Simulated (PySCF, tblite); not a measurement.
# C₂H₂: changes of charge

Aim: compute the changes of charge of C₂H₂ (`C#C`).

Computed with tblite 0.8.0 and PySCF 2.14.0 and routines of our own; the level stands in each step. Atoms count from 0.

**What is known from experiment.**

Acetylene, $\mathrm{C_2H_2}$: the free molecule

Acetylene is a linear, centrosymmetric molecule whose carbon atoms are joined by one $\sigma$ and two $\pi$ bonds, so a single rotational constant $B$ describes its end-over-end rotation and the first electron to leave is a $\pi_u$ electron.

For $^{12}\mathrm{C_2H_2}$, $B$ is $1.158021 \pm 0.000010$ cm$^{-1}$ in the level $\nu_1+2\nu_3$ and $1.162222 \pm 0.000037$ cm$^{-1}$ in the $\Sigma_g^+$ level with one quantum in each of the five normal modes, both from double resonant absorption with cavity ring-down detection [1]. Intracavity laser absorption at 296 K gives $1.175848 \pm 0.000038$ cm$^{-1}$ in $\nu_2+2\nu_4^2+\nu_5^{-1}$ [2]. These constants belong to vibrating molecules and lie below the equilibrium value, by roughly 2% in $\nu_1+2\nu_3$, chiefly because stretching excitation lengthens the mean bonds.

Isotopic substitution lowers $B$, and bending excitation splits it into e and f components. In $\nu_1+\nu_5$ of $^{12}\mathrm{C_2HD}$ they are 0.98639 and 0.99000 cm$^{-1}$ respectively; in $\nu_1+\nu_4$ of $^{12}\mathrm{C}^{13}\mathrm{CH_2}$ they are 1.14083 and 1.14623 cm$^{-1}$ [2].

The $\nu_5$ bend appears as a Q branch at 13.69 $\mu$m in Spitzer spectra of V4334 Sgr [3]. Combination bands of $^{12}\mathrm{C_2H_2}$ are centred at $3897.43 \pm 0.02$ cm$^{-1}$ ($\nu_3+\nu_4$) and $4091.17 \pm 0.01$ cm$^{-1}$ ($\nu_1+\nu_5$), from fits to high-$J$ lines [2]. The two higher levels have term values of $9663.3385 \pm 0.0010$ cm$^{-1}$ ($\nu_1+2\nu_3$) and $9775.0018 \pm 0.0045$ cm$^{-1}$ [1]. Earlier results for $\nu_1+2\nu_3$ are higher by one to five hundredths of a cm$^{-1}$; $J$-dependent perturbations are suggested as a possible cause of the difference from an earlier fit that used more lines [1]. Anharmonicity puts each CH-stretching quantum roughly 120 cm$^{-1}$ or more below its harmonic wavenumber, so these two levels lie several hundred cm$^{-1}$ below the harmonic sums.

Removing the $\pi_u$ electron adiabatically takes $11.406 \pm 0.006$ eV by photoionization mass spectrometry, the mean of five determinations with the onset read at the steepest ascent; the uncertainty is the probable error of any one of the five, not of their mean [6]. A threshold of 11.4 eV is quoted from earlier work [5]. In a supersonic beam, mass-analyzed threshold ionization places the line from $J''=1$ to $J^+=5/2$ of the $^2\Pi_{3/2}$ ion at 91954 cm$^{-1}$ [4], also about 11.4 eV, though this is a rotational line and not the rotationless origin.

Photoelectron imaging of effusive gas at a photon energy of 21.6 eV gives broad peaks at $11.72 \pm 0.61$ eV ($X\,^2\Pi_u$), $17.09 \pm 0.45$ eV ($A\,^2\Sigma_g^+$) and $18.76 \pm 0.40$ eV ($B\,^2\Sigma_u^+$) [5]. They are band positions, not onsets.

Fragment appearance energies quoted from earlier work are 18.1 eV for $\mathrm{C_2^+ + H_2}$, 22.7 eV for $\mathrm{C_2^+ + 2H}$, 19.4 eV for $\mathrm{CH_2^+ + C}$ and 20.7 eV for $\mathrm{CH^+ + CH}$ [5]. The two $\mathrm{C_2^+}$ channels were inferred from their separation, which matches the dissociation energy of $\mathrm{H_2}$ [5]. The 16.8 eV quoted for $\mathrm{C_2H^+}$ [5] is unusual, being below the usual 17.4 eV for $\mathrm{C_2H^+ + H}$, and is a doubtful test of the C–H bond energy.

Sources

[1] "Double resonant absorption measurement of acetylene symmetric vibrational states probed with cavity ring down spectroscopy" (2016, arXiv:1607.05953)
[2] "Acetylene weak bands at 2.5 $\mu$m from intracavity Cr2+:ZnSe laser absorption observed with time-resolved Fourier transform spectroscopy" (2006, arXiv:physics/0612003)
[3] "The infrared view of dust and molecules around V4334 Sgr (Sakurai's Object): a 20-year retrospective" (2020, arXiv:2002.00907)
[4] "Infrared spectroscopy of molecular ions in selected rotational and spin-orbit states" (2017, arXiv:1705.00832)
[5] "Coincident angle-resolved state-selective photoelectron spectroscopy of acetylene molecules: a candidate system for time-resolved dynamics" (2021, arXiv:2102.10122)
[6] "Mass Spectrometric Study of Photoionization. I. Apparatus and Initial Observations on Acetylene, Acetylene-d2, Benzene, and Benzene-d6" (1964, doi:10.6028/jres.068A.040)

The runs below aren't set against these values.

## (1) The starting structure

4 atoms, charge 0, multiplicity 1; geometry from: start built from the parent or by distance geometry.

## (2) Relaxing the molecule with GFN2-xTB

What the job is given:

```
{"job": {"kind": "relax", "xc": "GFN2-xTB", "basis": "xTB"}, "charge": 0, "multiplicity": 1}
C     -0.537100     0.070500    -0.190800
C      0.550100    -0.069200     0.165700
H     -1.535700     0.213000    -0.536200
H      1.543200    -0.204800     0.515600
```

On the command line:

```bash
$ OMP_NUM_THREADS=1 python redox_run.py task.json out
```

One launch serves the whole session: the jobs run in the order shown.

Log:

```text
step      E/eV     max force
  0    -141.57026    5.913
  1    -140.72728   13.541
  2    -141.67313    1.586
  3    -141.68235    0.489
  4    -141.68326    0.034
  5    -141.68329    0.030
  6    -141.68345    0.025
  7    -141.68347    0.020
  8    -141.68348    0.004
```

The steps of the relaxation: (the energy doesn't fall at every step)

```csv
step,energy from step 0 (eV),largest force (eV/Å)
0,0.0000,5.9130
1,0.8430,13.5408
2,-0.1029,1.5861
3,-0.1121,0.4889
4,-0.1130,0.0338
5,-0.1130,0.0304
6,-0.1132,0.0250
7,-0.1132,0.0199
8,-0.1132,0.0036
```

Distances of close pairs at the start and the end, largest changes first:

```csv
bond,before (Å),after (Å),change (Å)
C0–C1,1.153,1.194,+0.041
C0–H2,1.066,1.050,-0.017
C1–H3,1.062,1.050,-0.012
```

The next job starts from the end point, and lists it.

## (3) Infrared spectrum with GFN2-xTB

What the job is given:

```
{"job": {"kind": "ir", "xc": "GFN2-xTB", "basis": "xTB"}, "charge": 0, "multiplicity": 1}
C     -0.555408     0.078090    -0.202030
C      0.565619    -0.073193     0.179295
H     -1.541173     0.210863    -0.537211
H      1.551430    -0.206214     0.514238
```

Log:

```text
mode    cm-1     km/mol
  1     491.5      0.00
  2     491.7      0.00
  3     848.5     36.90
  4     848.6     36.90
  5    2156.6      0.00
  6    3353.1      1.00
  7    3429.3      0.00
ZPE 69.499  H(298)-E 79.730  G(298)-E 19.506 kJ/mol  S 201.99 J/(mol K)
```

The strongest bands and the atoms that carry them (share of the mass-weighted mode):

```csv
cm⁻¹,km/mol,atoms
848,36.9,"H2 46 %, H3 46 %"
849,36.9,"H2 46 %, H3 46 %"
3353,1.0,"H2 46 %, H3 46 %"
```

## (4) Geometry optimisation at PBE0-D3(BJ)/def2-SVP

What the job is given:

```
{"job": {"xc": "PBE0", "basis": "def2-SVP", "d3": "d3bj", "grid": 1, "kind": "geom"}, "charge": 0, "multiplicity": 1}
C     -0.555408     0.078090    -0.202030
C      0.565619    -0.073193     0.179295
H     -1.541173     0.210863    -0.537211
H      1.551430    -0.206214     0.514238
```

Log:

```text
step   0  E = -77.16815455  max force = 0.019803
step   1  E = -77.16957336  max force = 0.004055
step   2  E = -77.16958371  max force = 0.000070
optimisation converged
```

It took 0.99 s on 1 thread of Intel Xeon Platinum 8488C, shared host.

Along the way:

```csv
step,energy from step 0 (eV),largest force component (eV/Å)
0,0.0000,1.0183
1,-0.0386,0.2085
2,-0.0389,0.0036
```

Distances of close pairs at the start and the end, largest changes first:

```csv
bond,before (Å),after (Å),change (Å)
C1–H3,1.050,1.075,+0.025
C0–H2,1.050,1.075,+0.025
C0–C1,1.194,1.209,+0.015
```

The end geometry stands in the next job.

```csv
at the end point,value
point group (found at 0.08 Å tolerance),Dinfh
"rotational constants (GHz, main isotopes)","34.976, 34.976"
dipole moment (D),0.00
```

## (5) Harmonic vibrations (C₂H₂): PBE0-D3(BJ)/def2-SVP

What the job is given:

```
{"job": {"xc": "PBE0", "basis": "def2-SVP", "d3": "d3bj", "grid": 2, "kind": "hessian"}, "charge": 0, "multiplicity": 1}
C     -0.562486     0.078386    -0.204388
C      0.572731    -0.073593     0.181555
H     -1.572156     0.214002    -0.547709
H      1.582407    -0.209248     0.524839
```

Log:

```text
coarse grid: 3416 points
cycle   1  E = -77.1362575187  dE =  8.294e-02  |g| = 2.698e-01  |ddm| = 2.132e+00
cycle   2  E = -77.1437305256  dE = -7.473e-03  |g| = 2.087e-01  |ddm| = 5.711e-01
cycle   3  E = -77.1559849797  dE = -1.225e-02  |g| = 1.000e-02  |ddm| = 2.031e-01
cycle   4  E = -77.1560166261  dE = -3.165e-05  |g| = 1.308e-03  |ddm| = 1.380e-02
cycle   5  E = -77.1560171071  dE = -4.811e-07  |g| = 4.123e-05  |ddm| = 2.057e-03
final grid: 33160 points
cycle   6  E = -77.1695923641  dE = -8.019e-06  |g| = 2.640e-03  |ddm| = 1.032e-02
cycle   7  E = -77.1695931313  dE = -7.672e-07  |g| = 2.185e-03  |ddm| = 4.885e-03
cycle   8  E = -77.1695945396  dE = -1.408e-06  |g| = 5.222e-05  |ddm| = 2.120e-03
cycle   9  E = -77.1695945400  dE = -3.849e-10  |g| = 2.635e-05  |ddm| = 6.932e-05
cycle  10  E = -77.1695945400  dE = -5.582e-11  |g| = 2.184e-05  |ddm| = 3.413e-05
cycle  11  E = -77.1695945401  dE = -1.252e-10  |g| = 2.074e-07  |ddm| = 1.575e-05
cycle  12  E = -77.1695945401  dE =  8.527e-14  |g| = 1.442e-08  |ddm| = 4.133e-07
converged SCF energy = -77.1695945401

mode    cm-1
  1     694.0
  2     694.0
  3     780.4
  4     780.5
  5    2084.6
  6    3432.0
  7    3534.7
ZPE 71.778  H(298)-E 81.502  G(298)-E 21.987 kJ/mol  S 199.62 J/(mol K)
```

Run time: 4.8 s. Hardware: 1 thread of Intel Xeon Platinum 8488C, shared host.

Zero-point energy 71.78 kJ/mol (xTB gave 69.50).

## (6) Single point (C₂H₂): wB97X-D3(BJ)/ma-def2-TZVP

Geometry: PBE0-D3(BJ)/def2-SVP.

What the job is given:

```
{"job": {"kind": "sp", "xc": "wB97X", "basis": "ma-def2-TZVP", "d3": "d3bj", "grid": 2}, "charge": 0, "multiplicity": 1}
C     -0.562486     0.078386    -0.204388
C      0.572731    -0.073593     0.181555
H     -1.572156     0.214002    -0.547709
H      1.582407    -0.209248     0.524839
```

Log:

```text
coarse grid: 3416 points
cycle   1  E = -77.3827315926  dE =  8.320e-02  |g| = 2.284e-01  |ddm| = 1.735e+00
cycle   2  E = -77.3947143072  dE = -1.198e-02  |g| = 1.018e-01  |ddm| = 2.311e-01
cycle   3  E = -77.3971588593  dE = -2.445e-03  |g| = 1.647e-02  |ddm| = 8.062e-02
cycle   4  E = -77.3972448415  dE = -8.598e-05  |g| = 2.316e-03  |ddm| = 4.101e-02
cycle   5  E = -77.3972472329  dE = -2.391e-06  |g| = 2.447e-04  |ddm| = 8.431e-03
final grid: 33160 points
cycle   6  E = -77.3920438786  dE = -1.185e-05  |g| = 1.016e-03  |ddm| = 3.027e-02
cycle   7  E = -77.3920440845  dE = -2.060e-07  |g| = 3.568e-04  |ddm| = 1.972e-03
cycle   8  E = -77.3920441109  dE = -2.639e-08  |g| = 1.013e-04  |ddm| = 5.610e-04
cycle   9  E = -77.3920441140  dE = -3.013e-09  |g| = 1.028e-05  |ddm| = 1.673e-04
converged SCF energy = -77.3920441140
```

Wall time 1.3 s (1 thread of Intel Xeon Platinum 8488C, shared host).

Orbitals, density, ELF and potential are computed afterwards from the orbital file.

Frontier orbitals at wB97X/ma-def2-TZVP, with the share of their density that lies nearest to each atom:

```csv
orbital,energy (eV),lies on
HOMO,-10.92,"C0, C1 about 46 % each"
LUMO,1.41,"H2, H3 about 41 % each; C0, C1 about 9 % each"
```

ELF in a plane through or near 4 of the atoms.

Ten even steps from '0' (0.00) to '9' (1.00):
```
0000000000000000000000000000
0000000000000000000000000000
0000000000011221100000000000
0000000000123443210000000000
0000000001134554311000000000
0000001233346666433321000000
0000025776567777656775100000
0000169998767887678999610000
0000389999822883289999820000
0000499999853655699999940000
0000499999844654699999940000
0000389999923873299999830000
0000169998767887678999610000
0000015776567787656775200000
0000001223346666433321000000
0000000001134554311000000000
0000000000123443210000000000
0000000000011221100000000000
0000000000000000000000000000
0000000000000000000000000000
```
The map spans 8.6 Å across and 5.2 Å up, centred on the molecule. Atoms in the plane (x, y in Å): C0 (-0.6, 0.0), C1 (0.6, 0.0), H2 (-1.7, 0.0), H3 (1.7, 0.0).

On the surface of density 0.002 e/bohr³ the electrostatic potential runs from -0.78 V near C1 to 1.84 V near H3.

## (7) Single point (C2H2+ (doublet)): wB97X-D3(BJ)/ma-def2-TZVP

Geometry: PBE0-D3(BJ)/def2-SVP, that of another charge or spin state.

What the job is given:

```
{"job": {"kind": "sp", "xc": "wB97X", "basis": "ma-def2-TZVP", "d3": "d3bj", "grid": 2}, "charge": 1, "multiplicity": 2}
C     -0.562486     0.078386    -0.204388
C      0.572731    -0.073593     0.181555
H     -1.572156     0.214002    -0.547709
H      1.582407    -0.209248     0.524839
```

Log:

```text
final grid: 33160 points
cycle   1  E = -76.9694617175  dE = -4.358e-02  |g| = 1.252e-01  |ddm| = 2.562e-01
cycle   2  E = -76.9752174748  dE = -5.756e-03  |g| = 4.688e-02  |ddm| = 1.410e-01
cycle   3  E = -76.9762182216  dE = -1.001e-03  |g| = 2.663e-03  |ddm| = 3.183e-02
cycle   4  E = -76.9762256826  dE = -7.461e-06  |g| = 5.088e-04  |ddm| = 7.522e-03
cycle   5  E = -76.9762260593  dE = -3.767e-07  |g| = 1.334e-04  |ddm| = 1.349e-03
cycle   6  E = -76.9762260849  dE = -2.560e-08  |g| = 2.040e-05  |ddm| = 3.733e-04
cycle   7  E = -76.9762260855  dE = -5.744e-10  |g| = 3.168e-06  |ddm| = 7.413e-05
converged SCF energy = -76.9762260855
```

It took 1.1 s on 1 thread of Intel Xeon Platinum 8488C, shared host.

## (8) Single point (C₂H₂): wB97X-D3(BJ)/ma-def2-TZVP

Geometry: PBE0-D3(BJ)/def2-SVP, that of another charge or spin state.

What the job is given:

```
{"job": {"kind": "sp", "xc": "wB97X", "basis": "ma-def2-TZVP", "d3": "d3bj", "grid": 2}, "charge": 0, "multiplicity": 1}
C     -0.544448     0.132752    -0.319225
C      0.636076    -0.013862     0.078627
H     -1.573503     0.260550    -0.665263
H      1.664533    -0.142269     0.426337
```

Log:

```text
coarse grid: 3416 points
cycle   1  E = -77.3782697531  dE = -1.049e-02  |g| = 2.018e-01  |ddm| = 1.619e+00
cycle   2  E = -77.3890139449  dE = -1.074e-02  |g| = 8.067e-02  |ddm| = 1.794e-01
cycle   3  E = -77.3905979882  dE = -1.584e-03  |g| = 1.729e-02  |ddm| = 7.300e-02
cycle   4  E = -77.3906913386  dE = -9.335e-05  |g| = 2.495e-03  |ddm| = 3.651e-02
cycle   5  E = -77.3906940016  dE = -2.663e-06  |g| = 2.369e-04  |ddm| = 7.552e-03
final grid: 33160 points
cycle   6  E = -77.3852720681  dE = -9.945e-06  |g| = 1.018e-03  |ddm| = 1.621e-02
cycle   7  E = -77.3852722760  dE = -2.079e-07  |g| = 4.225e-04  |ddm| = 2.479e-03
cycle   8  E = -77.3852723152  dE = -3.921e-08  |g| = 8.779e-05  |ddm| = 5.626e-04
cycle   9  E = -77.3852723173  dE = -2.062e-09  |g| = 4.127e-05  |ddm| = 1.962e-04
converged SCF energy = -77.3852723173
```

Run time: 0.65 s. Hardware: 1 thread of Intel Xeon Platinum 8488C, shared host.

## (9) Single point (C₂H₂+ (doublet), [CH]=[CH+]): wB97X-D3(BJ)/ma-def2-TZVP

Geometry: PBE0-D3(BJ)/def2-SVP.

What the job is given:

```
{"job": {"kind": "sp", "xc": "wB97X", "basis": "ma-def2-TZVP", "d3": "d3bj", "grid": 2}, "charge": 1, "multiplicity": 2}
C     -0.544448     0.132752    -0.319225
C      0.636076    -0.013862     0.078627
H     -1.573503     0.260550    -0.665263
H      1.664533    -0.142269     0.426337
```

Log:

```text
final grid: 33160 points
cycle   1  E = -76.9714863672  dE = -4.272e-02  |g| = 1.222e-01  |ddm| = 2.445e-01
cycle   2  E = -76.9771079600  dE = -5.622e-03  |g| = 4.543e-02  |ddm| = 1.407e-01
cycle   3  E = -76.9780739188  dE = -9.660e-04  |g| = 2.701e-03  |ddm| = 3.053e-02
cycle   4  E = -76.9780818876  dE = -7.969e-06  |g| = 5.411e-04  |ddm| = 6.548e-03
cycle   5  E = -76.9780823302  dE = -4.426e-07  |g| = 1.464e-04  |ddm| = 1.305e-03
cycle   6  E = -76.9780823589  dE = -2.875e-08  |g| = 6.233e-05  |ddm| = 3.622e-04
cycle   7  E = -76.9780823611  dE = -2.133e-09  |g| = 2.248e-05  |ddm| = 6.648e-05
converged SCF energy = -76.9780823611
```

Wall time 1.8 s (1 thread of Intel Xeon Platinum 8488C, shared host).

## (10) Single point (C2H2): wB97X-D3(BJ)/ma-def2-TZVP in tetrahydrofuran

Geometry: PBE0-D3(BJ)/def2-SVP.

What the job is given:

```
{"job": {"kind": "sp", "xc": "wB97X", "basis": "ma-def2-TZVP", "d3": "d3bj", "grid": 2, "solvent": "tetrahydrofuran"}, "charge": 0, "multiplicity": 1}
C     -0.562486     0.078386    -0.204388
C      0.572731    -0.073593     0.181555
H     -1.572156     0.214002    -0.547709
H      1.582407    -0.209248     0.524839
```

Log:

```text
final grid: 33160 points
cycle   1  E = -77.3966328510  dE = -3.142e-04  |g| = 8.326e-03  |ddm| = 8.838e-02
cycle   2  E = -77.3966604618  dE = -2.761e-05  |g| = 3.969e-03  |ddm| = 2.736e-02
cycle   3  E = -77.3966650572  dE = -4.595e-06  |g| = 1.003e-03  |ddm| = 5.156e-03
cycle   4  E = -77.3966657836  dE = -7.264e-07  |g| = 7.355e-05  |ddm| = 4.568e-03
cycle   5  E = -77.3966657878  dE = -4.220e-09  |g| = 9.910e-06  |ddm| = 3.666e-04
converged SCF energy = -77.3966657878
```

Run time: 0.63 s. Hardware: 1 thread of Intel Xeon Platinum 8488C, shared host.

## (11) Single point (C2H2+ (doublet), [CH]=[CH+]): wB97X-D3(BJ)/ma-def2-TZVP in tetrahydrofuran

Geometry: PBE0-D3(BJ)/def2-SVP.

What the job is given:

```
{"job": {"kind": "sp", "xc": "wB97X", "basis": "ma-def2-TZVP", "d3": "d3bj", "grid": 2, "solvent": "tetrahydrofuran"}, "charge": 1, "multiplicity": 2}
C     -0.544448     0.132752    -0.319225
C      0.636076    -0.013862     0.078627
H     -1.573503     0.260550    -0.665263
H      1.664533    -0.142269     0.426337
```

Log:

```text
final grid: 33160 points
cycle   1  E = -77.0775561744  dE = -9.786e-05  |g| = 2.279e-03  |ddm| = 4.676e-02
cycle   2  E = -77.0775626380  dE = -6.464e-06  |g| = 7.117e-04  |ddm| = 1.106e-02
cycle   3  E = -77.0775632262  dE = -5.881e-07  |g| = 2.211e-04  |ddm| = 2.668e-03
cycle   4  E = -77.0775632698  dE = -4.367e-08  |g| = 2.682e-05  |ddm| = 5.846e-04
cycle   5  E = -77.0775632711  dE = -1.288e-09  |g| = 2.112e-05  |ddm| = 7.631e-05
converged SCF energy = -77.0775632711
```

Run time: 0.92 s. Hardware: 1 thread of Intel Xeon Platinum 8488C, shared host.

## (12) Changes of charge: wB97X-D3(BJ)/ma-def2-TZVP

This step combines the energies above: geometries from PBE0-D3(BJ)/def2-SVP, zero-point and thermal terms from PBE0-D3(BJ)/def2-SVP.

What the job is given:

```
{"job": {"kind": "rx", "dirs": [1], "geom": {"xc": "PBE0", "basis": "def2-SVP", "d3": "d3bj", "grid": 1}, "hess": 1, "level": {"xc": "wB97X", "basis": "ma-def2-TZVP", "d3": "d3bj", "solvents": ["tetrahydrofuran"]}}, "charge": 0, "multiplicity": 1}
C     -0.562486     0.078386    -0.204388
C      0.572731    -0.073593     0.181555
H     -1.572156     0.214002    -0.547709
H      1.582407    -0.209248     0.524839
```

Output (the driver's rows laid out field by field):

```text
ionisation and electron attachment, wB97X-D3(BJ)/ma-def2-TZVP // PBE0-D3(BJ)/def2-SVP

row 1
  change                  oxidation
  charge                  1
  multiplicity            2
  vertical_ev             11.315
  vertical_s2             0.751
  formula                 C2H2
  smiles                  [CH]=[CH+]
  kept                    yes
  pieces                  1
  point_group             Dinfh
  adiabatic_electronic_ev 11.2645
  adiabatic_ev            11.2328
  free_energy_ev          11.1955
  s2                      0.752
  bonds_moved             0 1 1.209 1.254; 1 3 1.075 1.093; 0 2 1.075 1.093
  spin_on                 1 C 0.516; 0 C 0.516
  charge_moved            0 C 0.392; 1 C 0.392; 3 H 0.108; 2 H 0.108
  vertical_back_ev        11.0802
  relaxation_parent_ev    0.1843
  relaxation_ion_ev       0.0505
  reorganisation_ev       0.2348
  solution                solvent tetrahydrofuran, absolute_potential_v 8.6143, solvation_parent_kj -12.13, solvation_ion_kj -261.19
```

Run time: 26 s. Hardware: 1 thread of Intel Xeon Platinum 8488C, shared host.

Energy taken up on oxidation, or given off on reduction (eV; adiabatic with zero-point energy):

```csv
change,product,vertical,adiabatic,free energy,reorganisation,⟨S²⟩
oxidation (multiplicity 2),[CH]=[CH+],11.31,11.23,11.20,0.23,0.75
```

On oxidation to multiplicity 2 charge changes most on C0 (+0.39 e), C1 (+0.39 e), H3 (+0.11 e); the spin sits on C1 (0.52), C0 (0.52); the bond C0–C1 goes from 1.209 to 1.254 Å; the absolute potential is 8.61 V in tetrahydrofuran.

## (13) Single point (C₂H₂): BHandHLYP/def2-TZVPD

Geometry: PBE0-D3(BJ)/def2-SVP.

What the job is given:

```
{"job": {"kind": "sp", "xc": "BHandHLYP", "basis": "def2-TZVPD", "grid": 2}, "charge": 0, "multiplicity": 1}
C     -0.562486     0.078386    -0.204388
C      0.572731    -0.073593     0.181555
H     -1.572156     0.214002    -0.547709
H      1.582407    -0.209248     0.524839
```

Log:

```text
coarse grid: 3416 points
cycle   1  E = -77.2917844949  dE =  1.055e-01  |g| = 2.503e-01  |ddm| = 2.898e+00
cycle   2  E = -77.3036739981  dE = -1.189e-02  |g| = 1.466e-01  |ddm| = 6.327e-01
cycle   3  E = -77.3092266979  dE = -5.553e-03  |g| = 1.938e-02  |ddm| = 1.474e-01
cycle   4  E = -77.3093325724  dE = -1.059e-04  |g| = 2.038e-03  |ddm| = 2.029e-01
cycle   5  E = -77.3093337607  dE = -1.188e-06  |g| = 1.117e-04  |ddm| = 8.084e-03
final grid: 33160 points
cycle   6  E = -77.3089538718  dE = -4.919e-06  |g| = 1.185e-03  |ddm| = 2.326e-01
cycle   7  E = -77.3089540751  dE = -2.032e-07  |g| = 7.818e-04  |ddm| = 1.183e-02
cycle   8  E = -77.3089542300  dE = -1.549e-07  |g| = 4.173e-05  |ddm| = 2.341e-03
cycle   9  E = -77.3089542306  dE = -5.652e-10  |g| = 7.373e-06  |ddm| = 2.961e-04
converged SCF energy = -77.3089542306
```

Wall time 0.67 s (1 thread of Intel Xeon Platinum 8488C, shared host).

## (14) Single point (C2H2+ (doublet)): BHandHLYP/def2-TZVPD

Geometry: PBE0-D3(BJ)/def2-SVP, that of another charge or spin state.

What the job is given:

```
{"job": {"kind": "sp", "xc": "BHandHLYP", "basis": "def2-TZVPD", "grid": 2}, "charge": 1, "multiplicity": 2}
C     -0.562486     0.078386    -0.204388
C      0.572731    -0.073593     0.181555
H     -1.572156     0.214002    -0.547709
H      1.582407    -0.209248     0.524839
```

Log:

```text
final grid: 33160 points
cycle   1  E = -76.8949972337  dE = -3.988e-02  |g| = 1.472e-01  |ddm| = 4.422e-01
cycle   2  E = -76.9029128961  dE = -7.916e-03  |g| = 7.079e-02  |ddm| = 6.426e-01
cycle   3  E = -76.9053967197  dE = -2.484e-03  |g| = 2.428e-03  |ddm| = 1.729e-01
cycle   4  E = -76.9054027438  dE = -6.024e-06  |g| = 6.570e-04  |ddm| = 7.329e-03
cycle   5  E = -76.9054033576  dE = -6.138e-07  |g| = 1.786e-04  |ddm| = 3.290e-03
cycle   6  E = -76.9054034038  dE = -4.615e-08  |g| = 2.478e-05  |ddm| = 1.109e-03
cycle   7  E = -76.9054034045  dE = -6.862e-10  |g| = 6.785e-06  |ddm| = 1.460e-04
converged SCF energy = -76.9054034045
```

It took 1.2 s on 1 thread of Intel Xeon Platinum 8488C, shared host.

(Part 1 of 2 ends here.)
